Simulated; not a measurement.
# NaO+ (singlet): the correlation ladder at distance O1–Na2 = 5.503 Å, cc-pVDZ, part 2 of 2

Gaussian basis; cc-pVDZ, core rule «outside noble gas», up to 6 orbitals frozen.

**8. CCSDTQ on RHF**

in.yaml

```yaml
crystal:
  periodic: [false, false, false]
  atoms:
    - {symbol: O, position_ang: [0.000000, 0.000000, 0.000000]}
    - {symbol: Na, position_ang: [0.000000, 0.000000, 5.503000]}
basis:
  gaussian: {orbitals: cc-pVDZ}
total_charge: 1
magnetization: {spin_polarized: false}
correlation: {method: ccsdtq, electrons: outside_noble_gas}
```

Run with:

```console
dft run in.yaml --threads 1 --pin off --events-out ev --progress --plain --max-ram 2393MiB
```

Log:

```text
Functional definition: HF
  name "HF"
  cite "Fock, Z. Phys. 61, 126 (1930) doi:10.1007/BF01340294"
  parent pbe
  exchange = exact_x
  correlation = 0
493 factors; integrals over basis functions are off by at most 1.3e-7 eV
mean field evaluation 1: about -6429.6682 eV, gradient 2.7e1 eV
mean field evaluation 2: about -6429.6684 eV, gradient 2.7e1 eV
mean field evaluation 4: about -6431.0714 eV, gradient 2.0e-1 eV
mean field evaluation 8: about -6431.0712 eV, gradient 2.3e-4 eV
mean field evaluation 16: about -6431.0465 eV, gradient 1.8e0 eV
mean field evaluation 32: about -6431.0126 eV, gradient 3.3e-1 eV
mean field evaluation 64: about -6431.0070 eV, gradient 3.2e-5 eV
mean field evaluation 96: about -6430.9080 eV, gradient 7.4e0 eV
mean field -6431.07123591 eV, -236.3375087832 hartree, gradient 1.1e-6 eV, S^2 0.000000; 8 other end points of the search recorded, 0 dependent functions left out; unrestricted orbitals would lower it
mean field evaluation 128: about -6433.5124 eV, gradient 3.0e-3 eV
determinant -6431.07123591 eV, -236.3375087832 hartree, with singles and doubles -6435.25379558 eV, -236.4912150158 hartree
determinant -6431.00701005 eV, -236.3351485263 hartree, with singles and doubles -6435.20092300 eV, -236.4892719844 hartree
determinant -6431.07123591 eV, -236.3375087832 hartree, with singles and doubles -6435.25952861 eV, -236.4914257007 hartree
determinant -6431.00701005 eV, -236.3351485263 hartree, with singles and doubles -6435.20719225 eV, -236.4895023749 hartree
unrestricted determinant -6433.51236965 eV, -236.4272187933 hartree, S^2 1.0052
6 core orbitals not correlated: weight in the atoms' cores, before any rotation towards them, 1.000 or more for the frozen orbitals, at most 0.000 for the correlated occupied ones
reference -6431.07123591 eV, -236.3375087832 hartree; 3, 3 occupied and 23, 23 virtual orbitals, 493 factors
second order -3.24291776 eV of doubles, -0.00000000 eV of singles
cycle   1  -3.69172057 eV  change   -4.5e-1 eV  update   4.8e-2
cycle   2  -3.95449537 eV  change   -2.6e-1 eV  update   3.4e-2
cycle   3  -4.02741252 eV  change   -7.3e-2 eV  update   2.6e-2
cycle   4  -4.12035397 eV  change   -9.3e-2 eV  update   2.4e-2
cycle   5  -4.35898002 eV  change   -2.4e-1 eV  update   2.0e-2
cycle   6  -4.51020725 eV  change   -1.5e-1 eV  update   1.2e-2
cycle   7  -4.49483355 eV  change    1.5e-2 eV  update   7.2e-3
cycle   8  -4.50829941 eV  change   -1.3e-2 eV  update   3.2e-3
cycle   9  -4.51407262 eV  change   -5.8e-3 eV  update   1.8e-3
cycle  10  -4.51235016 eV  change    1.7e-3 eV  update   1.1e-3
cycle  11  -4.51235856 eV  change   -8.4e-6 eV  update   9.6e-4
cycle  12  -4.51326032 eV  change   -9.0e-4 eV  update   8.6e-4
cycle  13  -4.51302682 eV  change    2.3e-4 eV  update   9.3e-4
cycle  14  -4.51320746 eV  change   -1.8e-4 eV  update   1.9e-3
cycle  15  -4.51346793 eV  change   -2.6e-4 eV  update   2.8e-3
cycle  16  -4.51413483 eV  change   -6.7e-4 eV  update   1.4e-2
cycle  17  -4.51886195 eV  change   -4.7e-3 eV  update   6.7e-2
cycle  18  -4.53395765 eV  change   -1.5e-2 eV  update   1.7e-1
cycle  19  -4.53998661 eV  change   -6.0e-3 eV  update   2.5e-1
cycle  20  -4.53577184 eV  change    4.2e-3 eV  update   3.9e-1
cycle  21  -4.53396839 eV  change    1.8e-3 eV  update   1.1e-1
cycle  22  -4.52887179 eV  change    5.1e-3 eV  update   1.9e-1
cycle  23  -4.52766369 eV  change    1.2e-3 eV  update   1.8e-1
cycle  24  -4.52664726 eV  change    1.0e-3 eV  update   1.1e-1
cycle  25  -4.52501581 eV  change    1.6e-3 eV  update   1.4e-1
cycle  26  -4.52475848 eV  change    2.6e-4 eV  update   8.7e-2
cycle  27  -4.52466905 eV  change    8.9e-5 eV  update   8.9e-2
cycle  28  -4.52482384 eV  change   -1.5e-4 eV  update   9.2e-2
cycle   1  -4.52479042 eV  update   2.8e-2
cycle   2  -4.52479288 eV  change   -2.5e-6 eV  update   5.9e-2
cycle   3  -4.52479083 eV  change    2.0e-6 eV  update   2.3e-3
cycle   4  -4.52479143 eV  change   -6.0e-7 eV  update   1.1e-2
cycle   5  -4.52480962 eV  change   -1.8e-5 eV  update   1.3e-2
cycle   6  -4.52481595 eV  change   -6.3e-6 eV  update   8.6e-3
cycle   7  -4.52482245 eV  change   -6.5e-6 eV  update   1.2e-3
cycle   8  -4.52481839 eV  change    4.1e-6 eV  update   2.3e-4
cycle   9  -4.52480311 eV  change    1.5e-5 eV  update   1.3e-3
cycle  10  -4.52483092 eV  change   -2.8e-5 eV  update   5.9e-3
cycle  11  -4.52484631 eV  change   -1.5e-5 eV  update   4.1e-4
cycle  12  -4.52484781 eV  change   -1.5e-6 eV  update   1.2e-2
cycle  13  -4.52484893 eV  change   -1.1e-6 eV  update   3.9e-3
cycle  14  -4.52484830 eV  change    6.4e-7 eV  update   5.4e-3
cycle  15  -4.52484732 eV  change    9.7e-7 eV  update   1.7e-2
cycle  16  -4.52484916 eV  change   -1.8e-6 eV  update   6.7e-3
cycle  17  -4.52484927 eV  change   -1.1e-7 eV  update   8.2e-3
cycle  18  -4.52484890 eV  change    3.7e-7 eV  update   1.1e-2
cycle  19  -4.52484847 eV  change    4.3e-7 eV  update   8.5e-3
cycle  20  -4.52485198 eV  change   -3.5e-6 eV  update   9.1e-3
cycle  21  -4.52485305 eV  change   -1.1e-6 eV  update   1.7e-2
cycle  22  -4.52485394 eV  change   -8.9e-7 eV  update   1.5e-2
cycle  23  -4.52485429 eV  change   -3.5e-7 eV  update   5.8e-3
cycle  24  -4.52485578 eV  change   -1.5e-6 eV  update   7.3e-3
cycle  25  -4.52485554 eV  change    2.5e-7 eV  update   4.9e-3
cycle  26  -4.52485548 eV  change    5.7e-8 eV  update   1.1e-3
cycle  27  -4.52485554 eV  change   -5.8e-8 eV  update   3.1e-3
cycle  28  -4.52485551 eV  change    2.6e-8 eV  update   2.6e-3
cycle  29  -4.52485493 eV  change    5.8e-7 eV  update   1.3e-3
cycle  30  -4.52485565 eV  change   -7.3e-7 eV  update   3.0e-3
cycle  31  -4.52485633 eV  change   -6.8e-7 eV  update   4.1e-3
cycle  32  -4.52485622 eV  change    1.1e-7 eV  update   4.9e-3
cycle  33  -4.52485709 eV  change   -8.7e-7 eV  update   5.5e-3
cycle  34  -4.52485740 eV  change   -3.1e-7 eV  update   4.9e-3
cycle  35  -4.52485764 eV  change   -2.4e-7 eV  update   1.9e-3
cycle  36  -4.52485816 eV  change   -5.2e-7 eV  update   4.9e-3
cycle  37  -4.52485712 eV  change    1.0e-6 eV  update   6.8e-3
cycle  38  -4.52485239 eV  change    4.7e-6 eV  update   2.3e-2
cycle  39  -4.52484732 eV  change    5.1e-6 eV  update   1.8e-2
cycle  40  -4.52483667 eV  change    1.1e-5 eV  update   1.8e-2
cycle  41  -4.52482947 eV  change    7.2e-6 eV  update   1.2e-2
cycle  42  -4.52482710 eV  change    2.4e-6 eV  update   3.1e-2
cycle  43  -4.52481864 eV  change    8.5e-6 eV  update   4.3e-2
cycle  44  -4.52481892 eV  change   -2.8e-7 eV  update   4.2e-2
cycle  45  -4.52482132 eV  change   -2.4e-6 eV  update   3.7e-2
cycle  46  -4.52482421 eV  change   -2.9e-6 eV  update   6.8e-2
cycle  47  -4.52482603 eV  change   -1.8e-6 eV  update   3.6e-2
cycle  48  -4.52482626 eV  change   -2.3e-7 eV  update   1.1e-2
cycle  49  -4.52482687 eV  change   -6.0e-7 eV  update   1.9e-2
cycle  50  -4.52482730 eV  change   -4.4e-7 eV  update   1.5e-2
cycle  51  -4.52482747 eV  change   -1.6e-7 eV  update   3.2e-3
cycle  52  -4.52482736 eV  change    1.0e-7 eV  update   5.3e-3
cycle  53  -4.52482737 eV  change   -7.9e-9 eV  update   4.4e-3
cycle  54  -4.52482735 eV  change    2.1e-8 eV  update   9.8e-4
cycle  55  -4.52482729 eV  change    6.1e-8 eV  update   1.3e-3
cycle  56  -4.52482719 eV  change    1.0e-7 eV  update   2.2e-3
cycle  57  -4.52482707 eV  change    1.2e-7 eV  update   1.4e-3
cycle  58  -4.52482697 eV  change    1.0e-7 eV  update   8.0e-4
cycle  59  -4.52482686 eV  change    1.1e-7 eV  update   1.0e-3
cycle  60  -4.52482670 eV  change    1.6e-7 eV  update   1.7e-3
cycle  61  -4.52482653 eV  change    1.6e-7 eV  update   5.1e-4
cycle  62  -4.52482645 eV  change    8.0e-8 eV  update   2.4e-3
cycle  63  -4.52482637 eV  change    8.3e-8 eV  update   5.3e-3
cycle  64  -4.52482631 eV  change    5.6e-8 eV  update   2.5e-4
cycle  65  -4.52482629 eV  change    2.7e-8 eV  update   1.1e-3
cycle  66  -4.52482628 eV  change    2.3e-9 eV  update   5.4e-4
cycle  67  -4.52482628 eV  change    6.0e-9 eV  update   1.2e-3
cycle  68  -4.52482630 eV  change   -1.9e-8 eV  update   8.0e-4
cycle  69  -4.52482631 eV  change   -1.0e-8 eV  update   9.8e-4
cycle  70  -4.52482632 eV  change   -1.4e-8 eV  update   1.0e-3
cycle  71  -4.52482631 eV  change    1.3e-8 eV  update   3.9e-4
cycle  72  -4.52482631 eV  change   7.6e-10 eV  update   1.2e-3
cycle  73  -4.52482630 eV  change    1.2e-8 eV  update   1.2e-3
cycle  74  -4.52482629 eV  change    7.2e-9 eV  update   7.9e-4
cycle  75  -4.52482627 eV  change    1.7e-8 eV  update   2.3e-4
cycle  76  -4.52482626 eV  change    1.1e-8 eV  update   4.5e-4
cycle  77  -4.52482624 eV  change    1.6e-8 eV  update   5.7e-4
cycle  78  -4.52482622 eV  change    2.2e-8 eV  update   1.3e-4
cycle  79  -4.52482620 eV  change    1.8e-8 eV  update   1.7e-4
cycle  80  -4.52482619 eV  change    1.8e-8 eV  update   1.3e-4
cycle  81  -4.52482618 eV  change    8.3e-9 eV  update   2.3e-4
cycle  82  -4.52482617 eV  change    7.2e-9 eV  update   9.3e-5
cycle  83  -4.52482617 eV  change    2.2e-9 eV  update   1.8e-4
cycle  84  -4.52482617 eV  change    1.3e-9 eV  update   2.4e-4
cycle  85  -4.52482617 eV  change    1.5e-9 eV  update   1.1e-4
cycle  86  -4.52482616 eV  change   2.9e-10 eV  update   7.3e-5
cycle  87  -4.52482617 eV  change   -1.7e-9 eV  update   1.4e-4
cycle  88  -4.52482617 eV  change   -3.0e-9 eV  update   9.7e-5
cycle  89  -4.52482617 eV  change   -1.7e-9 eV  update   9.1e-5
cycle  90  -4.52482618 eV  change   -5.9e-9 eV  update   1.3e-4
cycle  91  -4.52482618 eV  change   -3.8e-9 eV  update   1.5e-4
cycle  92  -4.52482618 eV  change   1.6e-10 eV  update   4.6e-5
cycle  93  -4.52482618 eV  change   2.1e-10 eV  update   3.4e-4
cycle  94  -4.52482618 eV  change    2.3e-9 eV  update   1.0e-4
cycle  95  -4.52482617 eV  change    7.6e-9 eV  update   4.1e-4
cycle  96  -4.52482616 eV  change    1.1e-8 eV  update   2.0e-4
cycle  97  -4.52482615 eV  change    1.3e-8 eV  update   2.5e-4
cycle  98  -4.52482613 eV  change    1.6e-8 eV  update   1.6e-4
cycle  99  -4.52482612 eV  change    1.4e-8 eV  update   1.1e-4
cycle 100  -4.52482610 eV  change    1.5e-8 eV  update   2.7e-4
cycle 101  -4.52482609 eV  change    1.2e-8 eV  update   4.6e-5
cycle 102  -4.52482608 eV  change    6.9e-9 eV  update   6.8e-5
cycle 103  -4.52482608 eV  change    3.9e-9 eV  update   3.3e-5
cycle 104  -4.52482608 eV  change    1.6e-9 eV  update   2.4e-4
cycle 105  -4.52482608 eV  change  -9.7e-11 eV  update   3.8e-5
cycle 106  -4.52482608 eV  change  -6.7e-10 eV  update   1.3e-4
cycle 107  -4.52482608 eV  change  -8.7e-10 eV  update   3.7e-5
cycle 108  -4.52482608 eV  change   -1.9e-9 eV  update   3.9e-5
cycle 109  -4.52482608 eV  change   -3.0e-9 eV  update   5.2e-5
cycle 110  -4.52482609 eV  change   -3.0e-9 eV  update   1.0e-4
cycle 111  -4.52482609 eV  change   -3.9e-9 eV  update   8.8e-5
cycle 112  -4.52482609 eV  change   -1.5e-9 eV  update   5.4e-5
cycle 113  -4.52482609 eV  change  -4.3e-10 eV  update   1.4e-5
cycle 114  -4.52482609 eV  change  -3.5e-10 eV  update   2.8e-5
cycle 115  -4.52482609 eV  change  -2.0e-10 eV  update   4.9e-5
cycle 116  -4.52482609 eV  change   6.6e-10 eV  update   2.8e-5
cycle 117  -4.52482609 eV  change    1.3e-9 eV  update   8.9e-5
cycle 118  -4.52482609 eV  change    2.1e-9 eV  update   4.5e-5
cycle 119  -4.52482609 eV  change    3.7e-9 eV  update   3.6e-5
cycle 120  -4.52482608 eV  change    5.7e-9 eV  update   4.0e-5
cycle 121  -4.52482608 eV  change    5.5e-9 eV  update   4.0e-5
cycle 122  -4.52482607 eV  change    5.6e-9 eV  update   2.8e-5
cycle 123  -4.52482607 eV  change    3.1e-9 eV  update   3.1e-5
cycle 124  -4.52482606 eV  change    2.1e-9 eV  update   1.1e-4
cycle 125  -4.52482606 eV  change    2.4e-9 eV  update   6.0e-5
cycle 126  -4.52482606 eV  change   1.5e-10 eV  update   6.9e-5
cycle 127  -4.52482606 eV  change  -4.5e-10 eV  update   5.0e-5
cycle 128  -4.52482606 eV  change  -2.6e-10 eV  update   3.7e-5
cycle 129  -4.52482606 eV  change  -8.2e-10 eV  update   3.7e-5
cycle 130  -4.52482607 eV  change   -2.9e-9 eV  update   4.5e-5
cycle 131  -4.52482607 eV  change   -1.6e-9 eV  update   1.8e-5
cycle 132  -4.52482607 eV  change   -1.5e-9 eV  update   2.3e-5
cycle 133  -4.52482607 eV  change   -1.3e-9 eV  update   6.6e-5
cycle 134  -4.52482607 eV  change   -1.2e-9 eV  update   4.6e-5
cycle 135  -4.52482607 eV  change  -3.0e-10 eV  update   2.1e-5
cycle 136  -4.52482607 eV  change   4.9e-11 eV  update   3.9e-6
cycle 137  -4.52482607 eV  change   2.1e-10 eV  update   2.1e-5
cycle 138  -4.52482607 eV  change   1.1e-10 eV  update   1.5e-5
cycle 139  -4.52482607 eV  change   2.8e-10 eV  update   1.2e-5
cycle 140  -4.52482607 eV  change   8.1e-10 eV  update   9.5e-6
cycle 141  -4.52482607 eV  change   8.7e-10 eV  update   9.8e-6
cycle 142  -4.52482607 eV  change   9.8e-10 eV  update   1.1e-5
cycle 143  -4.52482607 eV  change   8.9e-10 eV  update   1.5e-5
cycle 144  -4.52482607 eV  change    1.2e-9 eV  update   4.4e-6
cycle 145  -4.52482607 eV  change   9.2e-10 eV  update   3.3e-6
cycle 146  -4.52482606 eV  change   9.4e-10 eV  update   1.0e-5
cycle 147  -4.52482606 eV  change   7.7e-10 eV  update   3.3e-5
cycle 148  -4.52482606 eV  change   3.6e-10 eV  update   9.6e-6
cycle 149  -4.52482606 eV  change   2.7e-10 eV  update   1.3e-5
cycle 150  -4.52482606 eV  change   2.3e-10 eV  update   4.2e-6
cycle 151  -4.52482606 eV  change   3.4e-11 eV  update   4.7e-6
cycle 152  -4.52482606 eV  change  -1.0e-10 eV  update   9.4e-6
cycle 153  -4.52482606 eV  change  -1.1e-10 eV  update   7.5e-6
cycle 154  -4.52482606 eV  change  -9.4e-11 eV  update   1.6e-5
cycle 155  -4.52482606 eV  change  -2.7e-10 eV  update   3.6e-6
cycle 156  -4.52482606 eV  change  -1.5e-10 eV  update   1.2e-5
cycle 157  -4.52482606 eV  change  -4.0e-11 eV  update   1.2e-6
cycle 158  -4.52482606 eV  change  -9.5e-11 eV  update   1.0e-5
cycle 159  -4.52482606 eV  change  -3.3e-11 eV  update   8.5e-6
cycle 160  -4.52482606 eV  change   7.3e-12 eV  update   4.3e-6
cycle 161  -4.52482606 eV  change   3.8e-11 eV  update   3.0e-6
cycle 162  -4.52482606 eV  change   8.1e-11 eV  update   2.4e-6
cycle 163  -4.52482606 eV  change   1.0e-10 eV  update   1.1e-6
cycle 164  -4.52482606 eV  change   1.5e-10 eV  update   5.6e-6
cycle 165  -4.52482606 eV  change   1.6e-10 eV  update   3.4e-6
cycle 166  -4.52482606 eV  change   2.6e-10 eV  update   1.5e-6
cycle 167  -4.52482606 eV  change   1.3e-10 eV  update   6.6e-6
cycle 168  -4.52482606 eV  change   2.1e-10 eV  update   2.0e-6
cycle 169  -4.52482606 eV  change   2.9e-10 eV  update   3.4e-6
cycle 170  -4.52482606 eV  change   1.9e-10 eV  update   3.0e-6
cycle 171  -4.52482606 eV  change   2.2e-10 eV  update   2.1e-6
cycle 172  -4.52482606 eV  change   1.9e-10 eV  update   1.1e-6
cycle 173  -4.52482606 eV  change   9.0e-11 eV  update   6.1e-7
WARN: these amplitudes may be one of several solutions (largest doubles amplitude 0.94, level shift 0.00 eV)
Total energy: -6435.59606198 eV, -236.5037930740 hartree
```

Wall time 1.9 min (1 thread of Arm Neoverse V1, shared host).

From the report: correlation -4.5248 eV; T1 0.004; largest double amplitude 0.94. The report flags that the cluster equations may have other roots.

**9. Full CI**

Changes to in.yaml since step 8:

```diff
@@ -8,3 +8,2 @@
 total_charge: 1
-magnetization: {spin_polarized: false}
-correlation: {method: ccsdtq, electrons: outside_noble_gas}
+correlation: {method: fci, electrons: outside_noble_gas}
```

Launched as before.

Log:

```text
Functional definition: HF
  name "HF"
  cite "Fock, Z. Phys. 61, 126 (1930) doi:10.1007/BF01340294"
  parent pbe
  exchange = exact_x
  correlation = 0
493 factors; integrals over basis functions are off by at most 1.3e-7 eV
mean field evaluation 1: about -6429.6682 eV, gradient 2.7e1 eV
mean field evaluation 2: about -6429.6684 eV, gradient 2.7e1 eV
mean field evaluation 4: about -6431.0714 eV, gradient 2.0e-1 eV
mean field evaluation 8: about -6431.0712 eV, gradient 2.3e-4 eV
mean field evaluation 16: about -6431.0712 eV, gradient 3.0e-5 eV
mean field evaluation 32: about -6431.0677 eV, gradient 4.9e-1 eV
mean field evaluation 64: about -6431.0074 eV, gradient 1.4e-1 eV
mean field -6431.07123591 eV, -236.3375087832 hartree, gradient 1.1e-6 eV, S^2 0.000000; 8 other end points of the search recorded, 0 dependent functions left out; unrestricted orbitals would lower it
determinant -6431.07123591 eV, -236.3375087832 hartree, with singles and doubles -6435.25379558 eV, -236.4912150158 hartree
determinant -6431.00701005 eV, -236.3351485263 hartree, with singles and doubles -6435.20092324 eV, -236.4892719933 hartree
determinant -6431.07123591 eV, -236.3375087832 hartree, with singles and doubles -6435.25952861 eV, -236.4914257007 hartree
determinant -6431.00701005 eV, -236.3351485263 hartree, with singles and doubles -6435.20719212 eV, -236.4895023702 hartree
unrestricted determinant -6433.51236965 eV, -236.4272187933 hartree, S^2 1.0052
6 core orbitals not correlated: weight in the atoms' cores, before any rotation towards them, 1.000 or more for the frozen orbitals, at most 0.000 for the correlated occupied ones
reference -6431.07123591 eV, -236.3375087832 hartree; 3, 3 occupied and 23, 23 virtual orbitals, 493 factors
state -6435.59649214 eV, -236.5038088822 hartree
Total energy: -6435.59649214 eV, -236.5038088822 hartree
```

It took 13 s on 1 thread of Arm Neoverse V1, shared host; peak memory 0.25 GiB.

From the report: 1,690,944 determinants, symmetry A1.

**10. How many determinants matter**

Natural occupations of the FCI state about the gap (report; correlated orbitals 1 to 10): 1.981, 1.977, 1.006, 0.981, 0.015, 0.007, 0.007, 0.007, 0.006, 0.004. The count of effectively unpaired electrons, Σ n²(2 − n)², is 2.00; a single determinant of this spin has 0.

**11. All levels against the top one**

The yardstick is full CI for this spin, exact in this basis with these frozen cores. Rows without a time are mean-field rows or come out of runs for another level: lower rungs of the coupled-cluster runs, or the Hartree-Fock search.

Differences are taken before rounding.

```csv
method,energy from the lowest RHF (kJ/mol),from FCI (kJ/mol),time
RHF,0.0,+436.6,
RMP2,-312.9,+123.7,
RCCSD,-404.1,+32.5,
RCCSD(T),-423.3,+13.3,0.57 s
BCCD(T),-423.3,+13.4,0.66 s
RCCSDTQ,-436.6,0.0,1.9 min
FCI,-436.6,0,13 s
```

Left out of the table: UHF, UMP2, UCCSD, UCCSD(T), UCCSDT, UCCSDT(Q) (another determinant or state than the rows shown). 

The program flags RCCSDTQ as in doubt (see the logs), so those rows may rest on another solution.

**12. Results**

What follows sums up all 2 parts.

| quantity | value |
| --- | --- |
| FCI from the RHF energy | -4.5253 eV |
| RMP2 from FCI | +123.7 kJ/mol |
| RCCSD from FCI | +32.5 kJ/mol |
| RCCSD(T) from FCI | +13.3 kJ/mol |
| levels within 1 kcal/mol (43 meV) | RCCSDTQ |
| T1 diagnostic | 0.003 |
| effectively unpaired electrons | 2.00 |

RCCSD(T) misses by +13.3 kJ/mol, 3.0 % of the correlation energy. The occupations show strong static correlation (2.0 unpaired electrons where one determinant has 0). These misses are within one basis, not against nature.

The restricted and unrestricted ladders end 1.90 eV apart at CCSD(T), which points to two states or an unsound top rung; rows of one don't measure the error of the other.
